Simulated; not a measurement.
For zinc-blende CuI, r²SCAN+SOC (PAW) gives:

| Property | Value |
|---|---|
| equilibrium lattice constant a | 6.025 Å |
| bulk modulus B0 | 43.5 GPa |
| band gap at the measured cell | 1.49 eV |

Task: What does Hartree–Fock (PAW) give for the same quantities?

Result: 
- lattice constant a: 6.638 Å (rises by 10 %)
- bulk modulus: 16.7 GPa (drops by 62 %)
- band gap at the measured cell: 9.87 eV (grows by 8.38 eV)

For comparison: lattice constant a 6.053 ± 0.003 Å (measured, temperature not stated, no zero-point or thermal correction, our sources range from 6.044 to 6.054; as tabulated in arXiv:2305.18931); bulk modulus 36.6 GPa (measured, temperature not stated, not corrected to a static lattice; as tabulated in Gopakumar et al. (2017), arXiv:1612.07068); band gap 3.12 eV (measured, temperature not stated, no zero-point or thermal correction, our sources range from 2.95 to 3.12; as tabulated in Abedi et al. (2022), arXiv:2211.14644).

Changes are worked out from the printed values.

Unless a cell is named, each level is at its own relaxed cell (r²SCAN+SOC 27.34, Hartree–Fock 36.56 Å³/atom).

Levels without +SOC have no spin–orbit coupling; where heavier elements are present it shifts gaps, mostly down, and can invert bands. Density-functional gaps are differences of (generalised) Kohn–Sham levels.

Caveats: the Hartree–Fock cell is over a tenth larger in volume than the measured one, though the phase is the same (zinc blende): Hartree–Fock leaves out electron correlation, and with it dispersion, so it underbinds here. The program's density-functional and Hartree–Fock values are scalar-relativistic unless marked +SOC, with PAW data made under PBE.
